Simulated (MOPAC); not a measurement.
A run for MOPAC: PM6 on CH4S (SMILES CS), a point of a bond scan (R = 5.834 Å).

```
PM6 1SCF PRECISE CHARGE=0 THREADS=1
CH4S

C     -1.06958226 1    -0.43495700 1     0.07830718 1
S      4.22538065 1     1.97695679 1    -0.34623192 1
H     -1.21399815 1    -0.90357290 1     1.04944709 1
H     -1.78307393 1     0.38050653 1    -0.02709364 1
H     -1.24092581 1    -1.15563918 1    -0.71845383 1
H      4.93428004 1     0.84638127 1    -0.19583267 1
```

Program output:

```
*******************************************************************************
 **                                                                           **
 **                              MOPAC v23.2.5                                **
 **                                                                           **
 *******************************************************************************
 ** MOPAC's Digital Object Identifier: https://doi.org/10.5281/zenodo.6511958 **
 **                                                                           **
 ** Please cite the open-source release paper for use of this MOPAC version:  **
 ** J. E. Moussa and J. J. P. Stewart (2026)                                  **
 ** MOPAC: An open-source semiempirical molecular orbital program             **
 ** J. Open Source Softw., 11(119), 8025, https://doi.org/10.21105/joss.08025 **
 *******************************************************************************

                              PM6 CALCULATION RESULTS

 *******************************************************************************
 *  PM6        - The PM6 Hamiltonian to be used
 *
 *
 *
 *                 CHARGE ON SYSTEM = 0
 *
 *
 *
 *  PRECISE    - TIGHTER CRITERIA TO BE USED
 *  1SCF       - DO 1 SCF AND THEN STOP
 *  THREADS=1  - MULTI-THREADING NOT USED
 *  T=         - A TIME OF 172800.0 SECONDS REQUESTED
 *  DUMP=N     - RESTART FILE WRITTEN EVERY 7200.0 SECONDS REQUESTED
 *******************************************************************************
PM6 1SCF PRECISE CHARGE=0 THREADS=1
 CH4S

   ATOM   CHEMICAL          X               Y               Z
  NUMBER   SYMBOL      (ANGSTROMS)     (ANGSTROMS)     (ANGSTROMS)

     1       C         -1.06958226  *  -0.43495700  *   0.07830718  *
     2       S          4.22538065  *   1.97695679  *  -0.34623192  *
     3       H         -1.21399815  *  -0.90357290  *   1.04944709  *
     4       H         -1.78307393  *   0.38050653  *  -0.02709364  *
     5       H         -1.24092581  *  -1.15563918  *  -0.71845383  *
     6       H          4.93428004  *   0.84638127  *  -0.19583267  *



          CARTESIAN COORDINATES

    NO.       ATOM           X           Y           Z

     1         C         -1.0696     -0.4350      0.0783
     2         S          4.2254      1.9770     -0.3462
     3         H         -1.2140     -0.9036      1.0494
     4         H         -1.7831      0.3805     -0.0271
     5         H         -1.2409     -1.1556     -0.7185
     6         H          4.9343      0.8464     -0.1958

 General Reference for PM6:
 "Optimization of Parameters for Semiempirical Methods V: Modification of NDDO Approximations
 and Application to 70 Elements", J. J. P. Stewart, J. Mol. Mod., 13, 1173-1213 (2007)
 URL: https://link.springer.com/article/10.1007/s00894-007-0233-4

           Empirical Formula: C H4 S  =     6 atoms



      MOLECULAR POINT GROUP   :   Cs


      RHF CALCULATION, NO. OF DOUBLY OCCUPIED LEVELS = 7



 ALL CONVERGERS ARE NOW FORCED ON
 SHIFT=10, PULAY ON, CAMP-KING ON
 AND ITERATION COUNTER RESET



 -------------------------------------------------------------------------------
 PM6 1SCF PRECISE CHARGE=0 THREADS=1
 CH4S



     1SCF WAS SPECIFIED, SO BFGS WAS NOT USED
     SCF FIELD WAS ACHIEVED


                              PM6 CALCULATION
                                                       MOPAC v23.2.5 Linux




          FINAL HEAT OF FORMATION =        151.43375 KCAL/MOL =     633.59883 KJ/MOL


          COSMO AREA              =        114.07 SQUARE ANGSTROMS
          COSMO VOLUME            =         82.06 CUBIC ANGSTROMS

          IONIZATION POTENTIAL    =          7.187566 EV
          HOMO LUMO ENERGIES (EV) =         -7.188 -4.647
          NO. OF FILLED LEVELS    =          7
          MOLECULAR WEIGHT        =         48.1026         POINT GROUP:  Cs

          MOLECULAR DIMENSIONS (Angstroms)

            Atom       Atom       Distance
            H     6    H     4     6.73560
            S     2    H     5     2.79459
            S     2    H     3     1.69235


          SCF CALCULATIONS        =          1





   ATOM   CHEMICAL          X               Y               Z
  NUMBER   SYMBOL      (ANGSTROMS)     (ANGSTROMS)     (ANGSTROMS)

     1       C         -1.06958226  *  -0.43495700  *   0.07830718  *
     2       S          4.22538065  *   1.97695679  *  -0.34623192  *
     3       H         -1.21399815  *  -0.90357290  *   1.04944709  *
     4       H         -1.78307393  *   0.38050653  *  -0.02709364  *
     5       H         -1.24092581  *  -1.15563918  *  -0.71845383  *
     6       H          4.93428004  *   0.84638127  *  -0.19583267  *

                             CARTESIAN COORDINATES

   1    C       -1.069582260    -0.434957000     0.078307180
   2    S        4.225380650     1.976956790    -0.346231920
   3    H       -1.213998150    -0.903572900     1.049447090
   4    H       -1.783073930     0.380506530    -0.027093640
   5    H       -1.240925810    -1.155639180    -0.718453830
   6    H        4.934280040     0.846381270    -0.195832670


           Empirical Formula: C H4 S  =     6 atoms



      MOLECULAR POINT GROUP   :   Cs


                  EIGENVALUES
 -27.30754 -25.41790 -15.30186 -15.20668 -12.06175  -8.51491  -7.18757  -4.64689
   1.28745   2.56602   2.66771   2.66797   2.67409   4.27959   4.31818   4.35797
   4.78157


              NET ATOMIC CHARGES AND DIPOLE CONTRIBUTIONS

  ATOM NO.   TYPE          CHARGE      No. of ELECS.   s-Pop       p-Pop       d-Pop
    1          C          -0.212071        4.2121     1.18816     3.02391
    2          S          -0.426638        6.4266     1.96088     4.37094     0.09482
    3          H           0.148420        0.8516     0.85158
    4          H           0.147645        0.8524     0.85235
    5          H           0.148404        0.8516     0.85160
    6          H           0.194239        0.8058     0.80576
 DIPOLE           X         Y         Z       TOTAL
 POINT-CHG.    -5.980    -4.017     0.664     7.234
 HYBRID        -0.155     0.391    -0.054     0.424
 SUM           -6.135    -3.626     0.610     7.152


          ATOMIC ORBITAL ELECTRON POPULATIONS

     Atom    s        px        py        pz      x^2-y^2     xz        z^2       yz        xy
    1  C   1.18816   0.78545   1.09557   1.14289
    2  S   1.96088   1.19677   1.19076   1.98340   0.01356   0.00134   0.02036   0.00458   0.05498
    3  H   0.85158
    4  H   0.85235
    5  H   0.85160
    6  H   0.80576

 **********************
 *                    *
 * JOB ENDED NORMALLY *
 *                    *
 **********************




 == MOPAC DONE ==
```

The run finished.

Cost: very roughly 0.29 core-seconds.
